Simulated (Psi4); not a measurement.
# TPSSh/aug-cc-pVTZ run of H2O (water)

Aim: the vertical singlet–triplet gap of H2O (water) at TPSSh/aug-cc-pVTZ, from 2 runs. 

The calculation is run with Psi4 1.11.

**What was measured.**

NIST CCCBDB quotes, for the gas: dipole moment 1.85 D.

How close the calculation comes is told below.

## Step 1: Starting point

H2O: 3 atoms, total charge 0, spin state singlet. SMILES: `O`. Geometry: relaxed at PBE0-D4/def2-TZVP.

Bond lengths: O1–H2 0.960 Å, O1–H3 0.960 Å. Angles: H2–O1–H3 105.1°.

## Step 2: Energy and forces at TPSSh/aug-cc-pVTZ

job.json reads:

```json
{
 "schema_name": "qcschema_input",
 "schema_version": 1,
 "molecule": {
  "schema_name": "qcschema_molecule",
  "schema_version": 2,
  "symbols": ["O", "H", "H"],
  "geometry": [-0.5720201, 0.37832317, -0.26569549, 0.88155724, 1.03632581, 0.59583065, -0.30953714, -1.41464898, -0.33013515],
  "molecular_charge": 0,
  "molecular_multiplicity": 1,
  "fix_symmetry": "c1",
  "fix_com": true,
  "fix_orientation": true
 },
 "driver": "gradient",
 "model": {
  "method": "tpssh",
  "basis": "aug-cc-pVTZ"
 },
 "keywords": {
  "puream": true,
  "e_convergence": 1e-09,
  "d_convergence": 1e-08,
  "scf_type": "pk",
  "dft_radial_points": 99,
  "dft_spherical_points": 590
 }
}
```

Run with:

```
psi4 --qcschema job.json -n 1 --memory 1600MB
```

stdout:

```text
[...]
  Running in c1 symmetry.
[...]
  Nuclear repulsion =    9.171300737834470
[...]
  Multiplicity = 1
[...]
  Nalpha       = 5
  Nbeta        = 5
[...]
    Number of basis functions: 92
[...]
   @RKS iter   1:   -76.26847157425189   -1.86976e-01   8.14122e-03 ADIIS/DIIS
[...]
   @RKS iter   8:   -76.45811036708268   -1.58309e-11   6.69990e-09 DIIS
[...]
    Orbital Energies [Eh]
    ---------------------
    Doubly Occupied:
       1A    -19.060124     2A     -0.995344     3A     -0.516018
       4A     -0.372843     5A     -0.295848
[...]
  @RKS Final Energy:   -76.45811036708268
   => Energetics <=
    Nuclear Repulsion Energy =              9.1713007378344695
    One-Electron Energy =                -123.0056680712199579
    Two-Electron Energy =                  45.8113287294121392
    DFT Exchange-Correlation Energy =      -8.4350717631093328
    Empirical Dispersion Energy =           0.0000000000000000
    VV10 Nonlocal Energy =                  0.0000000000000000
    Total Energy =                        -76.4581103670826820
[...]
 Multipole Moments:
 ------------------------------------------------------------------------------------
     Multipole            Electronic (a.u.)      Nuclear  (a.u.)        Total (a.u.)
 ------------------------------------------------------------------------------------
 L = 1.  Multiply by 2.5417464519 to convert [e a0] to [Debye]
 Dipole X            :          4.5615245           -4.0041407            0.5573838
 Dipole Y            :         -3.0169148            2.6482622           -0.3686526
 Dipole Z            :          2.1187644           -1.8598684            0.2588960
 Magnitude           :                                                    0.7166649
[...]
  -Total Gradient:
     Atom            X                  Y                   Z
    ------   -----------------  -----------------  -----------------
       1        0.004515234967    -0.003024553800     0.002092861303
       2       -0.003514699570    -0.001101890524    -0.002026849762
       3       -0.001000651186     0.004126520814    -0.000066065334
[...]
```

The result, in JSON:

```text
{
 "driver": "gradient",
 "model": {
  "method": "tpssh",
  "basis": "aug-cc-pVTZ"
 },
 "success": true,
 "return_result": [0.004515234966890741, -0.0030245538002124928, 0.0020928613031604842, -0.003514699569716201, -0.0011018905240180732, -0.002026849761775751, -0.0010006511858373889, 0.004126520813689971, -6.606533413169857e-05],
 "properties": {
  "calcinfo_nbasis": 92,
  "calcinfo_nmo": 92,
  "calcinfo_nalpha": 5,
  "calcinfo_nbeta": 5,
  "calcinfo_natom": 3,
  "nuclear_repulsion_energy": 9.17130073783447,
  "return_energy": -76.45811036708268,
  "return_gradient": [0.004515234966890741, -0.0030245538002124928, 0.0020928613031604842, -0.003514699569716201, -0.0011018905240180732, -0.002026849761775751, -0.0010006511858373889, 0.004126520813689971, -6.606533413169857e-05],
  "scf_one_electron_energy": -123.00566807121996,
  "scf_two_electron_energy": 45.81132872941214,
  "scf_xc_energy": -8.435071763109333,
  "scf_dipole_moment": [0.5573837593838622, -0.3686526367948426, 0.25889600177315564],
  "scf_total_energy": -76.45811036708268,
  "scf_total_gradient": [0.004515234966890741, -0.0030245538002124928, 0.0020928613031604842, -0.003514699569716201, -0.0011018905240180732, -0.002026849761775751, -0.0010006511858373889, 0.004126520813689971, -6.606533413169857e-05],
  "scf_iterations": 8
 }
}
```

Wall time 26 s (1 thread of Intel Xeon Platinum 8259CL at 2.50GHz (Skylake/Cascade Lake), shared host); peak memory 0.93 GiB.

## Step 3: The triplet

input.in reads:

```
memory 1.6 GB

molecule geom {
  0 3
  O     -0.57202010     0.37832317    -0.26569549
  H      0.88155724     1.03632581     0.59583065
  H     -0.30953714    -1.41464898    -0.33013515
  units bohr
  symmetry c1
}

set globals {
  basis aug-cc-pVTZ
  reference uks
  puream true
  e_convergence 1e-09
  d_convergence 1e-08
  scf_type pk
  dft_radial_points 99
  dft_spherical_points 590
  maxiter 100
}

E, wfn = gradient('tpssh', return_wfn=True)
```

Run with:

```
psi4 input.in input.out -n 1
```

input.out:

```text
[...]
  Running in c1 symmetry.
[...]
  Nuclear repulsion =    9.171300737834468
[...]
  Multiplicity = 3
[...]
  Nalpha       = 6
  Nbeta        = 4
[...]
    Number of basis functions: 92
[...]
   @UKS iter   1:   -76.17516577440414   -9.36699e-02   3.05850e-03 ADIIS/DIIS
[...]
   @UKS iter   9:   -76.20006059633687   -6.03961e-12   3.43686e-09 DIIS
[...]
   @S^2 Observed:                2.002359191E+00
[...]
    Orbital Energies [Eh]
    ---------------------
    Alpha Occupied:
       1A    -19.313465     2A     -1.223816     3A     -0.696998
       4A     -0.578281     5A     -0.573272     6A     -0.117628
    Alpha Virtual:
       7A     -0.034011     8A      0.021965     9A      0.034680
      10A      0.048484    11A      0.048798    12A      0.102264
      13A      0.112736    14A      0.135338    15A      0.159781
      16A      0.162292    17A      0.257944    18A      0.259436
      19A      0.269142    20A      0.400584    21A      0.436438
      22A      0.488480    23A      0.497328    24A      0.503628
      25A      0.606725    26A      0.607866    27A      0.628365
[...]
  @UKS Final Energy:   -76.20006059633687
   => Energetics <=
    Nuclear Repulsion Energy =              9.1713007378344678
    One-Electron Energy =                -120.9279957720463727
    Two-Electron Energy =                  43.8550439776845522
    DFT Exchange-Correlation Energy =      -8.2984095398095086
    Empirical Dispersion Energy =           0.0000000000000000
    VV10 Nonlocal Energy =                  0.0000000000000000
    Total Energy =                        -76.2000605963368685
[...]
 Multipole Moments:
 ------------------------------------------------------------------------------------
     Multipole            Electronic (a.u.)      Nuclear  (a.u.)        Total (a.u.)
 ------------------------------------------------------------------------------------
 L = 1.  Multiply by 2.5417464519 to convert [e a0] to [Debye]
 Dipole X            :         -1.2854469            0.8318109           -0.4536359
 Dipole Y            :          0.7762543           -0.5024246            0.2738297
 Dipole Z            :          0.0000000           -0.0000000            0.0000000
 Magnitude           :                                                    0.5298757
[...]
  -Total Gradient:
     Atom            X                  Y                   Z
    ------   -----------------  -----------------  -----------------
       1        0.087825428281    -0.053070603299    -0.000000000000
       2       -0.081180559938    -0.035173169991     0.000000000000
       3       -0.006645094086     0.088243910613    -0.000000000000
[...]
```

Wall time 41 s (1 thread of Intel Xeon Platinum 8259CL at 2.50GHz (Skylake/Cascade Lake), shared host); peak memory 0.95 GiB.

## Step 4: Outcome

Level: TPSSh/aug-cc-pVTZ.

| quantity | value |
| --- | --- |
| singlet: total energy | -76.45811 Eh |
| singlet: dipole moment | 1.82 D |
| singlet: HOMO energy | -8.05 eV |
| singlet: LUMO energy | -0.56 eV |
| singlet: HOMO–LUMO gap | 7.49 eV |
| singlet: largest force on an atom | 0.299 eV/Å |
| triplet: total energy | -76.20006 Eh |
| triplet: dipole moment | 1.35 D |
| triplet: HOMO energy (highest over α and β) | -3.20 eV |
| triplet: ⟨S²⟩ | 2.002 |
| triplet: largest force on an atom | 5.277 eV/Å |
| vertical energy of the triplet above the singlet | 7.022 eV |

At this shape the triplet lies 7.02 eV (678 kJ/mol) above the singlet. The largest force (singlet) is 0.30 eV/Å: the shape isn't a stationary point for this species at this level. At TPSSh/aug-cc-pVTZ: Experiment gives 1.85 D for the dipole moment (NIST CCCBDB), so the computed value is 0.03 D (1.5 %) too low.
